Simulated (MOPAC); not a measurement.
Input for MOPAC: PM6 on SiH4 (SMILES [SiH4]).

```
PM6 1SCF PRECISE CHARGE=0 THREADS=1
H4Si

Si     0.14733437 1     0.13955350 1     0.02510142 1
H     -0.52057854 1     1.42005955 1     0.34303696 1
H     -0.59881188 1    -0.96454508 1     0.67923649 1
H      1.53250771 1     0.15005967 1     0.54314780 1
H      0.15037037 1    -0.08617688 1    -1.43614751 1
```

Output:

```
*******************************************************************************
 **                                                                           **
 **                              MOPAC v23.2.5                                **
 **                                                                           **
 *******************************************************************************
 ** MOPAC's Digital Object Identifier: https://doi.org/10.5281/zenodo.6511958 **
 **                                                                           **
 ** Please cite the open-source release paper for use of this MOPAC version:  **
 ** J. E. Moussa and J. J. P. Stewart (2026)                                  **
 ** MOPAC: An open-source semiempirical molecular orbital program             **
 ** J. Open Source Softw., 11(119), 8025, https://doi.org/10.21105/joss.08025 **
 *******************************************************************************

                              PM6 CALCULATION RESULTS

 *******************************************************************************
 *  PM6        - The PM6 Hamiltonian to be used
 *
 *
 *
 *                 CHARGE ON SYSTEM = 0
 *
 *
 *
 *  PRECISE    - TIGHTER CRITERIA TO BE USED
 *  1SCF       - DO 1 SCF AND THEN STOP
 *  THREADS=1  - MULTI-THREADING NOT USED
 *  T=         - A TIME OF 172800.0 SECONDS REQUESTED
 *  DUMP=N     - RESTART FILE WRITTEN EVERY 7200.0 SECONDS REQUESTED
 *******************************************************************************
PM6 1SCF PRECISE CHARGE=0 THREADS=1
 H4Si

   ATOM   CHEMICAL          X               Y               Z
  NUMBER   SYMBOL      (ANGSTROMS)     (ANGSTROMS)     (ANGSTROMS)

     1      Si          0.14733437  *   0.13955350  *   0.02510142  *
     2       H         -0.52057854  *   1.42005955  *   0.34303696  *
     3       H         -0.59881188  *  -0.96454508  *   0.67923649  *
     4       H          1.53250771  *   0.15005967  *   0.54314780  *
     5       H          0.15037037  *  -0.08617688  *  -1.43614751  *



          CARTESIAN COORDINATES

    NO.       ATOM           X           Y           Z

     1        Si          0.1473      0.1396      0.0251
     2         H         -0.5206      1.4201      0.3430
     3         H         -0.5988     -0.9645      0.6792
     4         H          1.5325      0.1501      0.5431
     5         H          0.1504     -0.0862     -1.4361

 General Reference for PM6:
 "Optimization of Parameters for Semiempirical Methods V: Modification of NDDO Approximations
 and Application to 70 Elements", J. J. P. Stewart, J. Mol. Mod., 13, 1173-1213 (2007)
 URL: https://link.springer.com/article/10.1007/s00894-007-0233-4

           Empirical Formula: H4 Si  =     5 atoms



      MOLECULAR POINT GROUP   :   C3v


      RHF CALCULATION, NO. OF DOUBLY OCCUPIED LEVELS = 4


 -------------------------------------------------------------------------------
 PM6 1SCF PRECISE CHARGE=0 THREADS=1
 H4Si



     1SCF WAS SPECIFIED, SO BFGS WAS NOT USED
     SCF FIELD WAS ACHIEVED


                              PM6 CALCULATION
                                                       MOPAC v23.2.5 Linux




          FINAL HEAT OF FORMATION =          7.22044 KCAL/MOL =      30.21033 KJ/MOL


          COSMO AREA              =         80.04 SQUARE ANGSTROMS
          COSMO VOLUME            =         65.63 CUBIC ANGSTROMS

          IONIZATION POTENTIAL    =         11.713102 EV
          HOMO LUMO ENERGIES (EV) =        -11.713  0.829
          NO. OF FILLED LEVELS    =          4
          MOLECULAR WEIGHT        =         32.1171         POINT GROUP:  C3v

          MOLECULAR DIMENSIONS (Angstroms)

            Atom       Atom       Distance
            H     5    H     2     2.42578
            H     4    H     3     2.40902
            H     2    H     3     1.70853


          SCF CALCULATIONS        =          1





   ATOM   CHEMICAL          X               Y               Z
  NUMBER   SYMBOL      (ANGSTROMS)     (ANGSTROMS)     (ANGSTROMS)

     1      Si          0.14733437  *   0.13955350  *   0.02510142  *
     2       H         -0.52057854  *   1.42005955  *   0.34303696  *
     3       H         -0.59881188  *  -0.96454508  *   0.67923649  *
     4       H          1.53250771  *   0.15005967  *   0.54314780  *
     5       H          0.15037037  *  -0.08617688  *  -1.43614751  *

                             CARTESIAN COORDINATES

   1   Si        0.147334370     0.139553500     0.025101420
   2    H       -0.520578540     1.420059550     0.343036960
   3    H       -0.598811880    -0.964545080     0.679236490
   4    H        1.532507710     0.150059670     0.543147800
   5    H        0.150370370    -0.086176880    -1.436147510


           Empirical Formula: H4 Si  =     5 atoms



      MOLECULAR POINT GROUP   :   C3v


                  EIGENVALUES
 -19.38902 -11.79571 -11.78632 -11.71310   0.82947   0.86068   0.86542   1.54001
   1.54033   2.98177   4.54036   4.54219   4.54909


              NET ATOMIC CHARGES AND DIPOLE CONTRIBUTIONS

  ATOM NO.   TYPE          CHARGE      No. of ELECS.   s-Pop       p-Pop       d-Pop
    1         Si           0.114357        3.8856     1.23230     2.14041     0.51293
    2          H          -0.028697        1.0287     1.02870
    3          H          -0.028246        1.0282     1.02825
    4          H          -0.028688        1.0287     1.02869
    5          H          -0.028725        1.0287     1.02873
 DIPOLE           X         Y         Z       TOTAL
 POINT-CHG.     0.002     0.003    -0.002     0.004
 HYBRID         0.029     0.043    -0.032     0.061
 SUM            0.031     0.046    -0.035     0.065


          ATOMIC ORBITAL ELECTRON POPULATIONS

     Atom    s        px        py        pz      x^2-y^2     xz        z^2       yz        xy
    1 Si   1.23230   0.71344   0.71313   0.71384   0.11170   0.06364   0.16155   0.06333   0.11271
    2  H   1.02870
    3  H   1.02825
    4  H   1.02869
    5  H   1.02873

 **********************
 *                    *
 * JOB ENDED NORMALLY *
 *                    *
 **********************




 == MOPAC DONE ==
```

The run finished.

Cost: about 0.03 core-seconds (a rough figure).
